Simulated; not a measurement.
# MgSiH₂ (singlet): wave-function methods side by side at distance Si1–H3 = 5.218 Å, 6-31G

How much of the correlation energy of MgSiH₂ (singlet) does each wave-function method recover here?

Method: 6-31G, core rule «outside noble gas», up to 10 orbitals frozen; program: unnamed code, Gaussian basis.

The runs, in order: UHF; CCSD(T) on RHF; CCSD(T) on UHF; BCCD(T) on RHF; CISD; CCSDT(Q) on RHF; CCSDT(Q) on UHF; CCSDTQ on RHF; CASSCF and MRCISD+Q, 2 electrons in 2 orbitals; CASSCF and NEVPT2, 2 electrons in 2 orbitals; CASSCF and MRCISD+Q, 8 electrons in 10 orbitals; CASSCF and NEVPT2, 8 electrons in 10 orbitals; Full CI.

38 further runs of the same task are left out: 16 for a known fault of the program, 18 that didn't finish, 4 set aside as unsound or not needed. Runs told in other sessions of the task aren't counted.

## Step 1: The geometry

The geometry derives from a PBE0/def2-TZVP stationary point (not a proven minimum). One bond is set to the value named and the two fragments are kept rigid.

4 atoms, charge 0, spin multiplicity 1.

Atoms are counted from 1 here; the program's logs count them from 0.

Bond lengths: Si1–Mg2 2.671 Å, Mg2–H4 1.719 Å. Angles: Si1–Mg2–H4 177.9°.

In the tables R marks a restricted determinant and U an unrestricted one; 'valence' is the active space of 8 electrons in 10 orbitals; 'pair' is the active space of 2 electrons in 2 orbitals; energies count from the table's Hartree-Fock row.

## Step 2: UHF

Input file in.yaml:

```yaml
crystal:
  periodic: [false, false, false]
  atoms:
    - {symbol: Si, position_ang: [0.000000, -0.144041, 1.273896]}
    - {symbol: Mg, position_ang: [0.000000, -0.042264, -1.395056]}
    - {symbol: H, position_ang: [0.000000, 5.073932, 1.257232]}
    - {symbol: H, position_ang: [0.000000, -0.041182, -3.113671]}
basis:
  gaussian: {orbitals: 6-31G}
magnetization: {spin_polarized: true, initial_magnetization: 0}
hamiltonian: {xc: hf}
output: {orbitals: {seedname: orbitals}}
```

Started as:

```sh
$ dft run in.yaml --threads 1 --pin off --events-out ev --progress --plain --max-ram 2393MiB
```

Output, cut to the lines that bear on the results:

```text
Functional definition: HF
  name "HF"
  cite "Fock, Z. Phys. 61, 126 (1930) doi:10.1007/BF01340294"
  parent pbe
[...]
336 factors; integrals over basis functions are off by at most 2.1e-4 eV
[...]
mean field -13319.61246587 eV, -489.4867297631 hartree, gradient 3.1e-6 eV, S^2 1.602412; 11 other end points of the search recorded, 0 dependent functions left out
reference -13319.61246587 eV, -489.4867297631 hartree; 14, 14 occupied and 16, 16 virtual orbitals, 336 factors
Total energy: -13319.61246587 eV, -489.4867297631 hartree
```

Wall time 2.8 s (1 thread of Arm Neoverse V1, shared host).

From the report: ⟨S²⟩ of the determinant 1.602 (pure singlet: 0.00). The determinant of HF (⟨S²⟩ 1.60) is far from a pure spin state, so its energy mixes those of several spin states; that is harmless only where they are near-degenerate.

The unrestricted solution breaks the spin symmetry, so the restricted determinant is unstable here.

## Step 3: CCSD(T) on RHF

Edit in.yaml of step 2 so:

```diff
@@ -9,4 +9,3 @@
   gaussian: {orbitals: 6-31G}
-magnetization: {spin_polarized: true, initial_magnetization: 0}
-hamiltonian: {xc: hf}
-output: {orbitals: {seedname: orbitals}}
+magnetization: {spin_polarized: false}
+correlation: {method: ccsd_t, electrons: outside_noble_gas}
```

The command is unchanged.

Output, cut to the lines that bear on the results:

```text
Functional definition: HF
  name "HF"
  cite "Fock, Z. Phys. 61, 126 (1930) doi:10.1007/BF01340294"
  parent pbe
[...]
336 factors; integrals over basis functions are off by at most 2.1e-4 eV
[...]
mean field -13315.30594534 eV, -489.3284680528 hartree, gradient 2.5e-6 eV, S^2 0.000000; 13 other end points of the search recorded, 0 dependent functions left out; unrestricted orbitals would lower it
[...]
determinant -13315.30594534 eV, -489.3284680528 hartree, with singles and doubles -13319.99349677 eV, -489.5007323904 hartree
determinant -13314.82045227 eV, -489.3106265113 hartree, with singles and doubles -13319.77602623 eV, -489.4927404955 hartree
determinant -13313.46456295 eV, -489.2607984982 hartree, with singles and doubles -13318.67653058 eV, -489.4523347757 hartree
determinant -13313.40010112 eV, -489.2584295693 hartree, with singles and doubles -13318.68190257 eV, -489.4525321927 hartree
[...]
determinant -13315.30594534 eV, -489.3284680528 hartree, with singles and doubles -13321.04302451 eV, -489.5393018234 hartree
determinant -13314.82045227 eV, -489.3106265113 hartree, with singles and doubles -13321.06444874 eV, -489.5400891495 hartree
unrestricted determinant -13319.61244312 eV, -489.4867289272 hartree, S^2 1.6023
10 core orbitals not correlated: weight in the atoms' cores, before any rotation towards them, 1.000 or more for the frozen orbitals, at most 0.000 for the correlated occupied ones
reference -13315.30594534 eV, -489.3284680528 hartree; 4, 4 occupied and 16, 16 virtual orbitals, 336 factors
second order -4.00008655 eV of doubles, -0.00000000 eV of singles
cycle   1  -2.79292050 eV  change    -1.0e0 eV  update   1.7e-1
[...]
cycle  29  -5.73707496 eV  change    3.4e-6 eV  update   8.2e-7
perturbative correction -0.55139320 eV, -0.0202633264 hartree
WARN: the results are in doubt because among natural orbitals full CI differs from the method by +0.136 eV
Total energy: -13321.59441350 eV, -489.5595649952 hartree
In doubt: among natural orbitals full CI differs from the method by +0.136 eV
```

It took 4.1 s on 1 thread of Arm Neoverse V1, shared host.

From the report: correlation -6.2885 eV; T1 0.127; largest double amplitude 1.02. The program marks this result as in doubt; its last lines say why.

## Step 4: CCSD(T) on UHF

Edit in.yaml of step 3 so:

```diff
@@ -9,3 +9,3 @@
   gaussian: {orbitals: 6-31G}
-magnetization: {spin_polarized: false}
+magnetization: {spin_polarized: true, initial_magnetization: 0}
 correlation: {method: ccsd_t, electrons: outside_noble_gas}
```

The command is unchanged.

Output, cut to the lines that bear on the results:

```text
Functional definition: HF
  name "HF"
  cite "Fock, Z. Phys. 61, 126 (1930) doi:10.1007/BF01340294"
  parent pbe
[...]
336 factors; integrals over basis functions are off by at most 2.1e-4 eV
[...]
mean field -13319.61246587 eV, -489.4867297632 hartree, gradient 1.5e-10 eV, S^2 1.602412; 46 other end points of the search recorded, 0 dependent functions left out
determinant -13319.61246587 eV, -489.4867297632 hartree, with singles and doubles -13321.24614100 eV, -489.5467662167 hartree
determinant -13319.61245335 eV, -489.4867293031 hartree, with singles and doubles -13321.24619206 eV, -489.5467680932 hartree
determinant -13319.61244101 eV, -489.4867288496 hartree, with singles and doubles -13321.24622431 eV, -489.5467692784 hartree
determinant -13319.61239595 eV, -489.4867271936 hartree, with singles and doubles -13321.24631772 eV, -489.5467727112 hartree
[...]
determinant -13319.14199427 eV, -489.4694402509 hartree, with singles and doubles -13321.18905335 eV, -489.5446682845 hartree
determinant -13319.14044608 eV, -489.4693833559 hartree, with singles and doubles -13321.18844413 eV, -489.5446458961 hartree
determinant -13319.14015063 eV, -489.4693724984 hartree, with singles and doubles -13321.18832192 eV, -489.5446414048 hartree
[...]
10 core orbitals not correlated: weight in the atoms' cores, before any rotation towards them, 1.000 or more for the frozen orbitals, at most 0.000 for the correlated occupied ones
reference -13319.61041397 eV, -489.4866543571 hartree; 4, 4 occupied and 16, 16 virtual orbitals, 336 factors
second order -1.04851035 eV of doubles, -0.00000000 eV of singles
cycle   1  -1.67975491 eV  change   -3.6e-7 eV  update   9.6e-6
perturbative correction -0.11550720 eV, -0.0042448112 hartree
WARN: the results are in doubt because among natural orbitals the method converges to other amplitudes
Total energy: -13321.40567608 eV, -489.5526290228 hartree
In doubt: among natural orbitals the method converges to other amplitudes
```

It took 18 s on 1 thread of Arm Neoverse V1, shared host.

From the report: ⟨S²⟩ of the determinant 1.600 (pure singlet: 0.00); correlation -1.7953 eV; T1 0.071; largest double amplitude 0.30. The determinant of CCSD(T) (⟨S²⟩ 1.60) is far from a pure spin state, so its energy mixes those of several spin states; high orders of coupled cluster remove much of that, low ones don't. Mind the lines of doubt at the end of the log.

## Step 5: BCCD(T) on RHF

Edit in.yaml of step 4 so:

```diff
@@ -9,3 +9,3 @@
   gaussian: {orbitals: 6-31G}
-magnetization: {spin_polarized: true, initial_magnetization: 0}
-correlation: {method: ccsd_t, electrons: outside_noble_gas}
+magnetization: {spin_polarized: false}
+correlation: {method: bccd_t, electrons: outside_noble_gas}
```

Launched as before.

Output, cut to the lines that bear on the results:

```text
Functional definition: HF
  name "HF"
  cite "Fock, Z. Phys. 61, 126 (1930) doi:10.1007/BF01340294"
  parent pbe
[...]
336 factors; integrals over basis functions are off by at most 2.1e-4 eV
[...]
mean field -13315.30594534 eV, -489.3284680528 hartree, gradient 2.5e-6 eV, S^2 0.000000; 13 other end points of the search recorded, 0 dependent functions left out; unrestricted orbitals would lower it
[...]
determinant -13315.30594534 eV, -489.3284680528 hartree, with singles and doubles -13319.99349677 eV, -489.5007323904 hartree
determinant -13314.82045227 eV, -489.3106265113 hartree, with singles and doubles -13319.77602623 eV, -489.4927404955 hartree
determinant -13313.46456295 eV, -489.2607984982 hartree, with singles and doubles -13318.67653058 eV, -489.4523347757 hartree
determinant -13313.40010112 eV, -489.2584295693 hartree, with singles and doubles -13318.68190257 eV, -489.4525321927 hartree
[...]
determinant -13315.30594534 eV, -489.3284680528 hartree, with singles and doubles -13321.04302451 eV, -489.5393018234 hartree
determinant -13314.82045227 eV, -489.3106265113 hartree, with singles and doubles -13321.06444874 eV, -489.5400891495 hartree
unrestricted determinant -13319.61244312 eV, -489.4867289272 hartree, S^2 1.6023
10 core orbitals not correlated: weight in the atoms' cores, before any rotation towards them, 1.000 or more for the frozen orbitals, at most 0.000 for the correlated occupied ones
reference -13315.30594534 eV, -489.3284680528 hartree; 4, 4 occupied and 16, 16 virtual orbitals, 336 factors
second order -4.00008655 eV of doubles, -0.00000000 eV of singles
cycle   1  -5.92208208 eV  change   -1.9e-1 eV  update   3.1e-1
[...]
cycle  20  -5.76704100 eV  change    2.1e-6 eV  update   1.6e-6
perturbative correction -0.26448771 eV, -0.0097197440 hartree
WARN: these amplitudes may be one of several solutions (largest doubles amplitude 0.93, level shift 8.35 eV)
Total energy: -13321.33747405 eV, -489.5501226445 hartree
```

It took 4.3 s on 1 thread of Arm Neoverse V1, shared host.

From the report: correlation -6.0315 eV; largest double amplitude 0.93. The report flags that the cluster equations may have other roots.

## Step 6: CISD

Edit in.yaml of step 5 so:

```diff
@@ -9,3 +9,2 @@
   gaussian: {orbitals: 6-31G}
-magnetization: {spin_polarized: false}
-correlation: {method: bccd_t, electrons: outside_noble_gas}
+correlation: {active_space: {ras: {orbitals: [4, 0, 16], electrons: 8, max_holes: 2, max_particles: 2}, fixed_orbitals: true}}
```

Same command.

Output:

```text
Functional definition: HF
  name "HF"
  cite "Fock, Z. Phys. 61, 126 (1930) doi:10.1007/BF01340294"
  parent pbe
  exchange = exact_x
  correlation = 0
336 factors; integrals over basis functions are off by at most 2.1e-4 eV
mean field evaluation 1: about -13311.0703 eV, gradient 1.7e1 eV
mean field evaluation 2: about -13311.1018 eV, gradient 1.7e1 eV
mean field evaluation 4: about -13312.6882 eV, gradient 1.1e1 eV
mean field evaluation 8: about -13315.2397 eV, gradient 2.8e0 eV
mean field evaluation 16: about -13315.3059 eV, gradient 2.2e-6 eV
mean field evaluation 32: about -13313.4661 eV, gradient 1.8e-1 eV
mean field evaluation 64: about -13312.6497 eV, gradient 1.5e1 eV
mean field evaluation 96: about -13313.4635 eV, gradient 1.9e-1 eV
mean field -13315.30594534 eV, -489.3284680528 hartree, gradient 2.5e-6 eV, S^2 0.000000; 8 other end points of the search recorded, 0 dependent functions left out
reference -13315.30594534 eV, -489.3284680528 hartree; 14, 14 occupied and 16, 16 virtual orbitals, 336 factors
state -13320.17612565 eV, -489.5074438778 hartree
Total energy: -13320.17612565 eV, -489.5074438778 hartree
```

Wall time 0.69 s (1 thread of Arm Neoverse V1, shared host).

From the report: 3,521 determinants.

## Step 7: CCSDT(Q) on RHF

Edit in.yaml of step 6 so:

```diff
@@ -9,2 +9,3 @@
   gaussian: {orbitals: 6-31G}
-correlation: {active_space: {ras: {orbitals: [4, 0, 16], electrons: 8, max_holes: 2, max_particles: 2}, fixed_orbitals: true}}
+magnetization: {spin_polarized: false}
+correlation: {method: ccsdt_q, electrons: outside_noble_gas}
```

Launched as before.

Output, cut to the lines that bear on the results:

```text
Functional definition: HF
  name "HF"
  cite "Fock, Z. Phys. 61, 126 (1930) doi:10.1007/BF01340294"
  parent pbe
[...]
589 factors; integrals over basis functions are off by at most 1.3e-7 eV
[...]
mean field -13315.30599546 eV, -489.3284698946 hartree, gradient 2.7e-6 eV, S^2 0.000000; 13 other end points of the search recorded, 0 dependent functions left out; unrestricted orbitals would lower it
[...]
determinant -13315.30599546 eV, -489.3284698946 hartree, with singles and doubles -13319.99357424 eV, -489.5007352372 hartree
determinant -13314.82053429 eV, -489.3106295255 hartree, with singles and doubles -13319.77612424 eV, -489.4927440974 hartree
determinant -13313.46465316 eV, -489.2608018131 hartree, with singles and doubles -13318.67662881 eV, -489.4523383856 hartree
determinant -13313.40020016 eV, -489.2584332089 hartree, with singles and doubles -13318.68200360 eV, -489.4525359056 hartree
[...]
determinant -13315.30599546 eV, -489.3284698946 hartree, with singles and doubles -13321.04313119 eV, -489.5393057439 hartree
determinant -13314.82053429 eV, -489.3106295255 hartree, with singles and doubles -13321.06455196 eV, -489.5400929427 hartree
[...]
unrestricted determinant -13319.61256275 eV, -489.4867333234 hartree, S^2 1.6023
10 core orbitals not correlated: weight in the atoms' cores, before any rotation towards them, 1.000 or more for the frozen orbitals, at most 0.000 for the correlated occupied ones
reference -13315.30599546 eV, -489.3284698946 hartree; 4, 4 occupied and 16, 16 virtual orbitals, 589 factors
second order -4.00027623 eV of doubles, -0.00000000 eV of singles
cycle   1  -2.79294533 eV  change    -1.0e0 eV  update   1.7e-1
[...]
cycle  41  -5.94885734 eV  change   -3.2e-7 eV  update   8.2e-8
perturbative correction -0.03649647 eV, -0.0013412205 hartree
WARN: these amplitudes may be one of several solutions (largest doubles amplitude 1.05, level shift 8.35 eV)
Total energy: -13321.29134927 eV, -489.5484275901 hartree
```

Wall time 6.5 s (1 thread of Arm Neoverse V1, shared host).

From the report: correlation -5.9854 eV; T1 0.127; largest double amplitude 1.05. The report flags that the cluster equations may have other roots.

## Step 8: CCSDT(Q) on UHF

Edit in.yaml of step 7 so:

```diff
@@ -9,3 +9,3 @@
   gaussian: {orbitals: 6-31G}
-magnetization: {spin_polarized: false}
+magnetization: {spin_polarized: true, initial_magnetization: 0}
 correlation: {method: ccsdt_q, electrons: outside_noble_gas}
```

Same command.

Output, cut to the lines that bear on the results:

```text
Functional definition: HF
  name "HF"
  cite "Fock, Z. Phys. 61, 126 (1930) doi:10.1007/BF01340294"
  parent pbe
[...]
589 factors; integrals over basis functions are off by at most 1.3e-7 eV
[...]
mean field -13319.61257561 eV, -489.4867337960 hartree, gradient 1.6e-10 eV, S^2 1.602419; 49 other end points of the search recorded, 0 dependent functions left out
determinant -13319.61257561 eV, -489.4867337960 hartree, with singles and doubles -13321.24625285 eV, -489.5467703272 hartree
determinant -13319.61256277 eV, -489.4867333242 hartree, with singles and doubles -13321.24630276 eV, -489.5467721612 hartree
determinant -13319.61255015 eV, -489.4867328602 hartree, with singles and doubles -13321.24633526 eV, -489.5467733556 hartree
determinant -13319.61250441 eV, -489.4867311793 hartree, with singles and doubles -13321.24642764 eV, -489.5467767508 hartree
[...]
determinant -13319.14210247 eV, -489.4694442271 hartree, with singles and doubles -13321.18918733 eV, -489.5446732081 hartree
determinant -13319.14056969 eV, -489.4693878983 hartree, with singles and doubles -13321.18856796 eV, -489.5446504464 hartree
determinant -13319.14027724 eV, -489.4693771509 hartree, with singles and doubles -13321.18842569 eV, -489.5446452182 hartree
10 core orbitals not correlated: weight in the atoms' cores, before any rotation towards them, 1.000 or more for the frozen orbitals, at most 0.000 for the correlated occupied ones
reference -13319.61052266 eV, -489.4866583515 hartree; 4, 4 occupied and 16, 16 virtual orbitals, 589 factors
second order -1.04852376 eV of doubles, -0.00000000 eV of singles
cycle   1  -1.35886353 eV  change   -3.1e-1 eV  update   7.0e-2
[...]
cycle 106  -1.65465977 eV  change   -5.4e-8 eV  update   9.6e-7
perturbative correction -0.00299132 eV, -0.0001099290 hartree
Total energy: -13321.26817376 eV, -489.5475759056 hartree
```

Wall time 36 s (1 thread of Arm Neoverse V1, shared host).

From the report: ⟨S²⟩ of the determinant 1.600 (pure singlet: 0.00); correlation -1.6577 eV; T1 0.146; largest double amplitude 0.12. The determinant of CCSDT(Q) (⟨S²⟩ 1.60) is far from a pure spin state, so its energy mixes those of several spin states; high orders of coupled cluster remove much of that, low ones don't.

## Step 9: CCSDTQ on RHF

Edit in.yaml of step 8 so:

```diff
@@ -9,3 +9,3 @@
   gaussian: {orbitals: 6-31G}
-magnetization: {spin_polarized: true, initial_magnetization: 0}
-correlation: {method: ccsdt_q, electrons: outside_noble_gas}
+magnetization: {spin_polarized: false}
+correlation: {method: ccsdtq, electrons: outside_noble_gas}
```

Launched as before.

Output, cut to the lines that bear on the results:

```text
Functional definition: HF
  name "HF"
  cite "Fock, Z. Phys. 61, 126 (1930) doi:10.1007/BF01340294"
  parent pbe
[...]
589 factors; integrals over basis functions are off by at most 1.3e-7 eV
[...]
mean field -13315.30599546 eV, -489.3284698946 hartree, gradient 2.7e-6 eV, S^2 0.000000; 13 other end points of the search recorded, 0 dependent functions left out; unrestricted orbitals would lower it
[...]
determinant -13315.30599546 eV, -489.3284698946 hartree, with singles and doubles -13319.99357424 eV, -489.5007352372 hartree
determinant -13314.82053429 eV, -489.3106295255 hartree, with singles and doubles -13319.77612424 eV, -489.4927440974 hartree
determinant -13313.46465316 eV, -489.2608018131 hartree, with singles and doubles -13318.67662881 eV, -489.4523383856 hartree
determinant -13313.40020016 eV, -489.2584332089 hartree, with singles and doubles -13318.68200360 eV, -489.4525359056 hartree
[...]
determinant -13312.15678885 eV, -489.2127386863 hartree, with singles and doubles -13317.11252985 eV, -489.3948588089 hartree
determinant -13315.30599546 eV, -489.3284698946 hartree, with singles and doubles -13321.04313119 eV, -489.5393057439 hartree
determinant -13314.82053429 eV, -489.3106295255 hartree, with singles and doubles -13321.06455196 eV, -489.5400929427 hartree
[...]
unrestricted determinant -13319.61256275 eV, -489.4867333234 hartree, S^2 1.6023
10 core orbitals not correlated: weight in the atoms' cores, before any rotation towards them, 1.000 or more for the frozen orbitals, at most 0.000 for the correlated occupied ones
reference -13315.30599546 eV, -489.3284698946 hartree; 4, 4 occupied and 16, 16 virtual orbitals, 589 factors
second order -4.00027623 eV of doubles, -0.00000000 eV of singles
cycle   1  -2.79294491 eV  change    -1.0e0 eV  update   1.7e-1
[...]
cycle  43  -5.96488387 eV  change    7.3e-8 eV  update   1.3e-7
WARN: these amplitudes may be one of several solutions (largest doubles amplitude 1.05, level shift 8.35 eV)
Total energy: -13321.27087933 eV, -489.5476753337 hartree
```

Wall time 25 s (1 thread of Arm Neoverse V1, shared host).

From the report: correlation -5.9649 eV; T1 0.127; largest double amplitude 1.05. The report flags that the cluster equations may have other roots.

## Step 10: CASSCF and MRCISD+Q, 2 electrons in 2 orbitals

Edit in.yaml of step 9 so:

```diff
@@ -9,3 +9,2 @@
   gaussian: {orbitals: 6-31G}
-magnetization: {spin_polarized: false}
-correlation: {method: ccsdtq, electrons: outside_noble_gas}
+correlation: {method: fic_mrcisd_q, electrons: outside_noble_gas, active_space: {window: {electrons: 2, orbitals: 2}}}
```

Same command.

Output, cut to the lines that bear on the results:

```text
Functional definition: HF
  name "HF"
  cite "Fock, Z. Phys. 61, 126 (1930) doi:10.1007/BF01340294"
  parent pbe
[...]
336 factors; integrals over basis functions are off by at most 2.1e-4 eV
[...]
mean field -13315.30594534 eV, -489.3284680528 hartree, gradient 2.5e-6 eV, S^2 0.000000; 8 other end points of the search recorded, 0 dependent functions left out; unrestricted orbitals would lower it
reference -13315.30594534 eV, -489.3284680528 hartree; 14, 14 occupied and 16, 16 virtual orbitals, 336 factors
state -13319.44558125 eV, -489.4805968665 hartree
contracted CI cycle   1: correlation 0.00000000 eV, 0.0000000000 hartree, residual 7.00e0 eV
contracted CI cycle   2: correlation -1.61057865 eV, -0.0591876738 hartree, residual 1.28e0 eV
contracted CI cycle   3: correlation -1.68652607 eV, -0.0619786899 hartree, residual 4.48e-1 eV
contracted CI cycle   4: correlation -1.69527545 eV, -0.0623002239 hartree, residual 1.73e-1 eV
contracted CI cycle   5: correlation -1.69668217 eV, -0.0623519197 hartree, residual 7.96e-2 eV
contracted CI cycle   6: correlation -1.69697806 eV, -0.0623627933 hartree, residual 3.67e-2 eV
contracted CI cycle   7: correlation -1.69704082 eV, -0.0623650997 hartree, residual 1.87e-2 eV
contracted CI cycle   8: correlation -1.69705664 eV, -0.0623656812 hartree, residual 9.26e-3 eV
contracted CI cycle   9: correlation -1.69706049 eV, -0.0623658228 hartree, residual 4.13e-3 eV
contracted CI cycle  10: correlation -1.69706107 eV, -0.0623658438 hartree, residual 1.48e-3 eV
contracted CI cycle  11: correlation -1.69706112 eV, -0.0623658459 hartree, residual 4.20e-4 eV
state -13319.44558125 eV, -489.4805968665 hartree; corrected -13321.27876987 eV, -489.5479653055 hartree
Total energy: -13321.27876987 eV, -489.5479653055 hartree
```

It took 1.1 s on 1 thread of Arm Neoverse V1, shared host.

From the report: 4 determinants; active occupations 1.04, 0.96.

(Continued in part 2 of 2.)
